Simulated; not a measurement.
# BHCl2 (quintet): one geometry, many settings

What do other methods and options give for BHCl2 (quintet) at this geometry, and how long do they take?

Method: the settings change from run to run; program: unnamed code, Gaussian basis.

22 further runs of the same task are left out: 11 that didn't finish, 11 set aside as unsound or not needed.

### Step 1. The system

The geometry is a PBE0/def2-TZVP stationary point (not a proven minimum) of the parent state, kept for this charge and spin.

4 atoms, charge 0, spin multiplicity 5.

Atoms are counted from 1 here; the program's logs count them from 0.

Bond lengths: Cl1–B2 1.737 Å, B2–Cl3 1.737 Å, B2–H4 1.274 Å. Angles: Cl1–B2–Cl3 145.6°, Cl1–B2–H4 107.2°, Cl3–B2–H4 107.2°.

### Step 2. NEVPT4(SD)(6,5)/STO-3G

File in.yaml:

```yaml
crystal:
  periodic: [false, false, false]
  atoms:
    - {symbol: Cl, position_ang: [0.000000, -0.088841, 1.659008]}
    - {symbol: B, position_ang: [0.000000, 0.424315, 0.000000]}
    - {symbol: Cl, position_ang: [0.000000, -0.088841, -1.659008]}
    - {symbol: H, position_ang: [0.000000, 1.698628, 0.000000]}
basis:
  gaussian: {orbitals: STO-3G}
magnetization: {spin_polarized: false, initial_magnetization: 4}
correlation: {method: fic_nevpt4_sd, electrons: all, active_space: {window: {electrons: 6, orbitals: 5}}}
```

Run with:

```console
$ dft run in.yaml --threads 1 --pin off --events-out ev --progress --plain --max-ram 2393MiB
```

What it wrote:

```text
Functional definition: HF
  name "HF"
  cite "Fock, Z. Phys. 61, 126 (1930) doi:10.1007/BF01340294"
  parent pbe
  exchange = exact_x
  correlation = 0
271 factors; integrals over basis functions are off by at most 3.6e-5 eV
mean field evaluation 1: about -25402.4874 eV, gradient 8.4e0 eV
mean field evaluation 2: about -25402.6091 eV, gradient 8.4e0 eV
mean field evaluation 4: about -25403.9476 eV, gradient 2.3e0 eV
mean field evaluation 8: about -25404.2657 eV, gradient 1.5e-1 eV
mean field evaluation 16: about -25404.0482 eV, gradient 9.7e-1 eV
mean field evaluation 32: about -25403.2493 eV, gradient 7.7e-3 eV
mean field -25404.26672829 eV, -933.5895826344 hartree, gradient 3.5e-6 eV, S^2 6.000000; 9 other end points of the search recorded, 0 dependent functions left out
reference -25404.26672829 eV, -933.5895826344 hartree; 22, 18 occupied and 2, 6 virtual orbitals, 271 factors
state -25404.26672829 eV, -933.5895826344 hartree
state -25404.26672829 eV, -933.5895826344 hartree; corrected -25405.27875979 eV, -933.6267741059 hartree
WARN: 1 active orbitals are nearly empty or full. The corrections depend on them more than the energy does, and are more stable in an active space without them
Total energy: -25405.27875979 eV, -933.6267741059 hartree
```

Wall time 0.78 s (1 thread of Arm Neoverse V2, shared host).

From the report: 3 determinants; active occupations 2.00, 1.00, 1.00, 1.00, 1.00. The report marks this result as in doubt.

### Step 3. CCSDT(Q)/B/STO-3G

in.yaml: that of step 2 with these lines changed.

```diff
@@ -10,2 +10,5 @@
 magnetization: {spin_polarized: false, initial_magnetization: 4}
-correlation: {method: fic_nevpt4_sd, electrons: all, active_space: {window: {electrons: 6, orbitals: 5}}}
+hamiltonian: {xc: {name: PBE}}
+correlation: {method: ccsdt_q_b, electrons: valence}
+accuracy: high
+scf: {lower_state_search: light}
```

Same command.

What it wrote, shortened:

```text
Functional definition: PBE
  name "PBE"
  cite "Perdew, Burke & Ernzerhof, Phys. Rev. Lett. 77, 3865 (1996) doi:10.1103/PhysRevLett.77.3865"
  parent pbe
[...]
425 factors; integrals over basis functions are off by at most 2.9e-8 eV
[...]
mean field -25430.06901812 eV, -934.5377992962 hartree, gradient 1.7e-8 eV, S^2 6.000000; 11 other end points of the search recorded, 0 dependent functions left out
[...]
11 core orbitals not correlated: weight in the atoms' cores, before any rotation towards them, 1.000 or more for the frozen orbitals, at most 0.000 for the correlated occupied ones
reference -25403.32856684 eV, -933.5551058368 hartree; 11, 7 occupied and 2, 6 virtual orbitals, 425 factors
second order -1.11261480 eV of doubles, -0.27699068 eV of singles
cycle   1  -1.52402399 eV  change   -4.0e-1 eV  update   8.3e-2
[...]
cycle  38  -2.08070901 eV  change  -7.9e-10 eV  update  8.1e-10
perturbative correction 0.00040687 eV, 0.0000149522 hartree
WARN: these amplitudes may be one of several solutions (largest doubles amplitude 0.13, level shift 4.45 eV)
Total energy: -25405.40886898 eV, -933.6315555302 hartree
```

Run time: 13 s. Hardware: 1 thread of Arm Neoverse V2, shared host.

From the report: correlation -2.0803 eV; T1 0.048; largest double amplitude 0.13. The orbitals are Kohn-Sham ones, so correlation energy and T1 don't compare with those on Hartree-Fock orbitals. The report flags that the cluster equations may have other roots.

### Step 4. CCSD(T) on ROHF/cc-pVDZ

in.yaml: that of step 3 with these lines changed.

```diff
@@ -8,7 +8,6 @@
 basis:
-  gaussian: {orbitals: STO-3G}
+  gaussian: {orbitals: cc-pVDZ}
 magnetization: {spin_polarized: false, initial_magnetization: 4}
-hamiltonian: {xc: {name: PBE}}
-correlation: {method: ccsdt_q_b, electrons: valence}
+correlation: {method: ccsd_t, electrons: outside_noble_gas, diis_vectors: 12}
 accuracy: high
-scf: {lower_state_search: light}
+output: {forces: true}
```

The command is unchanged.

What it wrote, shortened:

```text
Functional definition: HF
  name "HF"
  cite "Fock, Z. Phys. 61, 126 (1930) doi:10.1007/BF01340294"
  parent pbe
[...]
1193 factors; integrals over basis functions are off by at most 3.7e-9 eV
[...]
mean field -25683.53254017 eV, -943.8524119276 hartree, gradient 4.3e-8 eV, S^2 6.000000; 14 other end points of the search recorded, 0 dependent functions left out
[...]
determinant -25683.53254017 eV, -943.8524119276 hartree, with singles and doubles -25693.78657783 eV, -944.2292408611 hartree
determinant -25682.65577046 eV, -943.8201912351 hartree, with singles and doubles -25692.48143361 eV, -944.1812776958 hartree
determinant -25682.09917830 eV, -943.7997368503 hartree, with singles and doubles -25693.17756569 eV, -944.2068600778 hartree
determinant -25681.29005324 eV, -943.7700020531 hartree, with singles and doubles -25692.46914809 eV, -944.1808262112 hartree
[...]
11 core orbitals not correlated: weight in the atoms' cores, before any rotation towards them, 1.000 or more for the frozen orbitals, at most 0.000 for the correlated occupied ones
reference -25683.53254017 eV, -943.8524119276 hartree; 11, 7 occupied and 33, 37 virtual orbitals, 1193 factors
second order -8.88845473 eV of doubles, -0.20557944 eV of singles
cycle   1  -10.25488143 eV  change   -8.4e-4 eV  update   3.1e-3
[...]
cycle  22  -10.25859166 eV  change  -2.6e-10 eV  update   1.7e-9
perturbative correction -0.28808617 eV, -0.0105869716 hartree
[...]
Total energy: -25694.07921800 eV, -944.2399951892 hartree
Atom 0 at     0.000000    -0.088841     1.659008 Å, force    -0.000000    -0.691240     7.099749 eV/Å
Atom 1 at     0.000000     0.424315     0.000000 Å, force    -0.000000     1.366235     0.000000 eV/Å
Atom 2 at     0.000000    -0.088841    -1.659008 Å, force     0.000000    -0.691240    -7.099749 eV/Å
Atom 3 at     0.000000     1.698628     0.000000 Å, force    -0.000000     0.016245    -0.000000 eV/Å
Dipole moment:     0.000000    -0.009268    -0.000000 e Å
```

Wall time 32 s (1 thread of Arm Neoverse V2, shared host); peak memory 0.35 GiB.

From the report: correlation -10.5467 eV; T1 0.038; largest double amplitude 0.05.

### Step 5. BCCD(T) on UHF/cc-pVDZ

in.yaml: that of step 4 with these lines changed.

```diff
@@ -9,5 +9,3 @@
   gaussian: {orbitals: cc-pVDZ}
-magnetization: {spin_polarized: false, initial_magnetization: 4}
-correlation: {method: ccsd_t, electrons: outside_noble_gas, diis_vectors: 12}
-accuracy: high
-output: {forces: true}
+magnetization: {spin_polarized: true, initial_magnetization: 4}
+correlation: {method: bccd_t, electrons: valence}
```

Launched as before.

What it wrote, shortened:

```text
Functional definition: HF
  name "HF"
  cite "Fock, Z. Phys. 61, 126 (1930) doi:10.1007/BF01340294"
  parent pbe
[...]
563 factors; integrals over basis functions are off by at most 1.3e-3 eV
[...]
mean field -25683.82618629 eV, -943.8632032235 hartree, gradient 3.1e-6 eV, S^2 6.018408; 17 other end points of the search recorded, 0 dependent functions left out
determinant -25683.82618629 eV, -943.8632032235 hartree, with singles and doubles -25693.79397929 eV, -944.2295128598 hartree
determinant -25682.98739055 eV, -943.8323780484 hartree, with singles and doubles -25692.48897287 eV, -944.1815547584 hartree
determinant -25682.41487172 eV, -943.8113383695 hartree, with singles and doubles -25693.19706826 eV, -944.2075767842 hartree
determinant -25681.56025999 eV, -943.7799319678 hartree, with singles and doubles -25692.49369157 eV, -944.1817281673 hartree
[...]
determinant -25680.73292961 eV, -943.7495281371 hartree, with singles and doubles -25691.20998958 eV, -944.1345529896 hartree
determinant -25680.71009505 eV, -943.7486889827 hartree, with singles and doubles -25690.91292336 eV, -944.1236360073 hartree
determinant -25680.45388623 eV, -943.7392734822 hartree, with singles and doubles -25690.93345948 eV, -944.1243906956 hartree
11 core orbitals not correlated: weight in the atoms' cores, before any rotation towards them, 1.000 or more for the frozen orbitals, at most 0.000 for the correlated occupied ones
reference -25683.82618629 eV, -943.8632032235 hartree; 11, 7 occupied and 33, 37 virtual orbitals, 563 factors
second order -8.73451414 eV of doubles, -0.00000000 eV of singles
cycle   1  -9.95599163 eV  change    1.2e-2 eV  update   1.9e-2
[...]
cycle  11  -9.95472369 eV  change   -6.3e-6 eV  update   1.3e-5
perturbative correction -0.31135983 eV, -0.0114422628 hartree
Total energy: -25694.09226981 eV, -944.2404748342 hartree
```

It took 12 s on 1 thread of Arm Neoverse V2, shared host.

From the report: ⟨S²⟩ of the determinant 6.018 (pure quintet: 6.00); correlation -10.2661 eV; largest double amplitude 0.05.

### Step 6. CISD/cc-pVDZ

in.yaml: that of step 5 with these lines changed.

```diff
@@ -9,3 +9,4 @@
   gaussian: {orbitals: cc-pVDZ}
-magnetization: {spin_polarized: true, initial_magnetization: 4}
-correlation: {method: bccd_t, electrons: valence}
+magnetization: {spin_polarized: false, initial_magnetization: 4}
+correlation: {active_space: {ras: {orbitals: [7, 4, 33], electrons: 18, max_holes: 2, max_particles: 2}, fixed_orbitals: true}}
+scf: {lower_state_search: off}
```

Same command.

What it wrote, shortened:

```text
Functional definition: HF
  name "HF"
  cite "Fock, Z. Phys. 61, 126 (1930) doi:10.1007/BF01340294"
  parent pbe
[...]
563 factors; integrals over basis functions are off by at most 1.3e-3 eV
[...]
mean field -25683.53243995 eV, -943.8524082446 hartree, gradient 9.5e-6 eV, S^2 6.000000; 0 other end points of the search recorded, 0 dependent functions left out
reference -25683.53243995 eV, -943.8524082446 hartree; 22, 18 occupied and 33, 37 virtual orbitals, 563 factors
state -25692.65855128 eV, -944.1877866500 hartree
Total energy: -25692.65855128 eV, -944.1877866500 hartree
Checks for a lower state left out: stability, starts, cluster_reference, orbital_swaps, neighbouring_geometries, increment
```

It took 74 s on 1 thread of Arm Neoverse V2, shared host.

From the report: 357,221 determinants.

### Step 7. CISD/cc-pVDZ

in.yaml: that of step 6 with these lines changed.

```diff
@@ -12 +12,2 @@
 scf: {lower_state_search: off}
+output: {forces: true}
```

The command is unchanged.

What it wrote, shortened:

```text
Functional definition: HF
  name "HF"
  cite "Fock, Z. Phys. 61, 126 (1930) doi:10.1007/BF01340294"
  parent pbe
[...]
563 factors; integrals over basis functions are off by at most 1.3e-3 eV
[...]
mean field -25683.53243995 eV, -943.8524082446 hartree, gradient 9.5e-6 eV, S^2 6.000000; 0 other end points of the search recorded, 0 dependent functions left out
reference -25683.53243995 eV, -943.8524082446 hartree; 22, 18 occupied and 33, 37 virtual orbitals, 563 factors
state -25692.65855135 eV, -944.1877866526 hartree
[...]
Total energy: -25692.65855135 eV, -944.1877866526 hartree
Atom 0 at     0.000000    -0.088841     1.659008 Å, force     0.000000    -0.668784     7.316728 eV/Å
Atom 1 at     0.000000     0.424315     0.000000 Å, force     0.000000     1.882052     0.000000 eV/Å
Atom 2 at     0.000000    -0.088841    -1.659008 Å, force    -0.000000    -0.668784    -7.316728 eV/Å
Atom 3 at     0.000000     1.698628     0.000000 Å, force    -0.000000    -0.544484     0.000000 eV/Å
Dipole moment:    -0.000000    -0.063958     0.000000 e Å
Checks for a lower state left out: starts, cluster_reference, orbital_swaps, neighbouring_geometries, increment
```

Wall time 1.8 min (1 thread of Arm Neoverse V2, shared host); peak memory 0.26 GiB.

From the report: 357,221 determinants.

### Step 8. All runs side by side

Where basis and cores are those of an earlier UCCSDT(Q)/cc-pVDZ run (-25694.1631 eV), and the state is the same kind, the miss against it is given. † marks a result that the program doubts.

```csv
level,correlated,functions,energy (eV),from UCCSDT(Q) (meV),time
"NEVPT4(SD)(6,5)/STO-3G †",all,24,-25405.2788,,0.78 s
CCSDT(Q)/B/STO-3G (on PBE orbitals) †,valence,24,-25405.4089,,13 s
CCSD(T) on ROHF/cc-pVDZ,outside noble gas,55,-25694.0792,83.8,32 s
BCCD(T) on UHF/cc-pVDZ,valence,55,-25694.0923,70.8,12 s
CISD/cc-pVDZ,outside noble gas,55,-25692.6586,1504.5,74 s
CISD/cc-pVDZ,outside noble gas,55,-25692.6586,1504.5,1.8 min
```

### Step 9. Summary of results

```
quantity                             value
    runs                                 6
quickest  NEVPT4(SD)(6,5)/STO-3G †, 0.78 s
 slowest             CISD/cc-pVDZ, 1.8 min
```

What this shows: Total energies in different bases, with other cores or another treatment of relativity can't be set against each other. CISD/cc-pVDZ took 139 times as long as NEVPT4(SD)(6,5)/STO-3G †; the jobs differ in more than the method. Among the correlated runs with a miss given, it spans +71 to +1505 meV.
